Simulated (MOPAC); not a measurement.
Input file for MOPAC: PM6 on SH, 2S+1 = 2, a point of a bond scan (R = 1.213 Å).

```
PM6 1SCF PRECISE CHARGE=0 UHF MS=0.5 THREADS=1
HS

S     -0.00000000 1    -0.00000000 1    -0.07925626 1
H      0.00000000 1     0.00000000 1     1.13336457 1
```

Output:

```
*******************************************************************************
 **                                                                           **
 **                              MOPAC v23.2.5                                **
 **                                                                           **
 *******************************************************************************
 ** MOPAC's Digital Object Identifier: https://doi.org/10.5281/zenodo.6511958 **
 **                                                                           **
 ** Please cite the open-source release paper for use of this MOPAC version:  **
 ** J. E. Moussa and J. J. P. Stewart (2026)                                  **
 ** MOPAC: An open-source semiempirical molecular orbital program             **
 ** J. Open Source Softw., 11(119), 8025, https://doi.org/10.21105/joss.08025 **
 *******************************************************************************

                              PM6 CALCULATION RESULTS

 *******************************************************************************
 *  PM6        - The PM6 Hamiltonian to be used
 *  UHF        - UNRESTRICTED HARTREE-FOCK CALCULATION
 *
 *
 *
 *                 CHARGE ON SYSTEM = 0
 *
 *
 *
 *  MS=        - IN MECI, MAGNETIC COMPONENT OF SPIN =  0.5
 *  PRECISE    - TIGHTER CRITERIA TO BE USED
 *  1SCF       - DO 1 SCF AND THEN STOP
 *  THREADS=1  - MULTI-THREADING NOT USED
 *  T=         - A TIME OF 172800.0 SECONDS REQUESTED
 *  DUMP=N     - RESTART FILE WRITTEN EVERY 7200.0 SECONDS REQUESTED
 *******************************************************************************
PM6 1SCF PRECISE CHARGE=0 UHF MS=0.5 THREADS=1
 HS

   ATOM   CHEMICAL          X               Y               Z
  NUMBER   SYMBOL      (ANGSTROMS)     (ANGSTROMS)     (ANGSTROMS)

     1       S         -0.00000000  *  -0.00000000  *  -0.07925626  *
     2       H          0.00000000  *   0.00000000  *   1.13336457  *



          CARTESIAN COORDINATES

    NO.       ATOM           X           Y           Z

     1         S         -0.0000     -0.0000     -0.0793
     2         H          0.0000      0.0000      1.1334

 General Reference for PM6:
 "Optimization of Parameters for Semiempirical Methods V: Modification of NDDO Approximations
 and Application to 70 Elements", J. J. P. Stewart, J. Mol. Mod., 13, 1173-1213 (2007)
 URL: https://link.springer.com/article/10.1007/s00894-007-0233-4

           Empirical Formula: H S  =     2 atoms



      MOLECULAR POINT GROUP   :   C*v


          UHF CALCULATION, NO. OF ALPHA ELECTRONS =    4
                           NO. OF BETA  ELECTRONS =    3

 -------------------------------------------------------------------------------
 PM6 1SCF PRECISE CHARGE=0 UHF MS=0.5 THREADS=1
 HS



     1SCF WAS SPECIFIED, SO BFGS WAS NOT USED
     SCF FIELD WAS ACHIEVED


                              PM6 CALCULATION
                                                       MOPAC v23.2.5 Linux




          FINAL HEAT OF FORMATION =         37.99707 KCAL/MOL =     158.97974 KJ/MOL


          COSMO AREA              =         59.46 SQUARE ANGSTROMS
          COSMO VOLUME            =         42.90 CUBIC ANGSTROMS

          IONIZATION POTENTIAL    =          9.343513 EV
          ALPHA SOMO LUMO (EV)    =         -9.839  0.041
          BETA  SOMO LUMO (EV)    =         -9.344 -2.469
          NO. OF ALPHA ELECTRONS  =          4
          NO. OF BETA  ELECTRONS  =          3
          MOLECULAR WEIGHT        =         33.0679         POINT GROUP:  C*v

          MOLECULAR DIMENSIONS (Angstroms)

            Atom       Atom       Distance
            H     2    S     1     1.21262
            H     2    S     1     0.00000
            S     1    H     2     0.00000


          SCF CALCULATIONS        =          1





   ATOM   CHEMICAL          X               Y               Z
  NUMBER   SYMBOL      (ANGSTROMS)     (ANGSTROMS)     (ANGSTROMS)

     1       S         -0.00000000  *  -0.00000000  *  -0.07925626  *
     2       H          0.00000000  *   0.00000000  *   1.13336457  *

                             CARTESIAN COORDINATES

   1    S       -0.000000000    -0.000000000    -0.079256260
   2    H        0.000000000     0.000000000     1.133364570


           Empirical Formula: H S  =     2 atoms



      MOLECULAR POINT GROUP   :   C*v


          ALPHA EIGENVALUES
 -30.66025 -13.71397 -10.70121  -9.83882   0.04084   1.46041   1.53059   1.53890
   1.66754   3.72969


           BETA EIGENVALUES
 -26.44536 -12.82654  -9.34351  -2.46899  -0.09662   1.56786   1.61608   1.61718
   1.66334   3.91555


              NET ATOMIC CHARGES AND DIPOLE CONTRIBUTIONS

  ATOM NO.   TYPE          CHARGE      No. of ELECS.   s-Pop       p-Pop       d-Pop
    1          S          -0.161548        6.1615     1.94373     4.09337     0.12445
    2          H           0.161548        0.8385     0.83845
 DIPOLE           X         Y         Z       TOTAL
 POINT-CHG.     0.000     0.000     0.941     0.941
 HYBRID         0.000     0.000    -0.332     0.332
 SUM            0.000     0.000     0.609     0.609


          ATOMIC ORBITAL ELECTRON POPULATIONS

     Atom    s        px        py        pz      x^2-y^2     xz        z^2       yz        xy
    1  S   1.94373   1.99846   0.99961   1.09530   0.00004   0.00154   0.12248   0.00039   0.00000
    2  H   0.83845


                    (SZ)    =    0.500000
                    (S**2)  =    0.752774


          ATOMIC ORBITAL SPIN POPULATIONS

    Atom   Total    s     px     py     pz   x^2-y^2  xz     z^2    yz     xy
         Atomic
    1  S  1.0161  0.012  0.000  1.000  0.022  0.000 -0.000 -0.018  0.000  0.000
    2  H -0.0161 -0.016

 **********************
 *                    *
 * JOB ENDED NORMALLY *
 *                    *
 **********************




 == MOPAC DONE ==
```

The run finished.

Cost: roughly 0.05 core-seconds.
